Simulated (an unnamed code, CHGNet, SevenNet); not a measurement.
# Rock-salt SnTe (cubic form, which distorts at low temperature): properties by level of theory

Reference values: lattice constant a 6.316 Å (measured, room temperature, not corrected to a static lattice; as tabulated in Maiti et al. (2022), arXiv:2109.01420); formation enthalpy -0.315 ± 0.004 eV/atom (measured, 298 K, copied from a table, unchecked, no zero-point or thermal correction; as tabulated in Wang et al. (2021), doi:10.1038/s41598-021-94550-5).

```
level (code)   equilibrium lattice constant a (Å)  enthalpy of formation (eV/atom)
-------------  ----------------------------------  -------------------------------
CHGNet-r²SCAN                               6.361                           -0.288
SevenNet-l3i5                               6.412                           -0.312
PBE0 (unnamed code)                               6.366                           -0.331
```

Differences from the reference values (errors of the level alone only where the reference is corrected to a static lattice):

```
level          lattice constant a (%)  formation enthalpy (eV/atom)
-------------  ----------------------  ----------------------------
CHGNet-r²SCAN                   +0.71                        +0.027
SevenNet-l3i5                   +1.52                        +0.003
PBE0                            +0.79                        -0.016
```

Nearest: lattice constant a, not ranked (reference at room or unstated temperature); formation enthalpy, not ranked (one source).

Machine-learned potentials (CHGNet-r²SCAN, SevenNet-l3i5) are trained on DFT data: a solid inside that data is no test of them.

Caveats: symmetry holds this phase in the static calculation, where it need not be a minimum (PBE0). The unnamed code's density-functional and Hartree–Fock values are scalar-relativistic unless marked +SOC, with PAW data made under PBE.

Differences are worked out from the printed values.

Computed values are for the static lattice.

The unnamed code is a first-principles code.
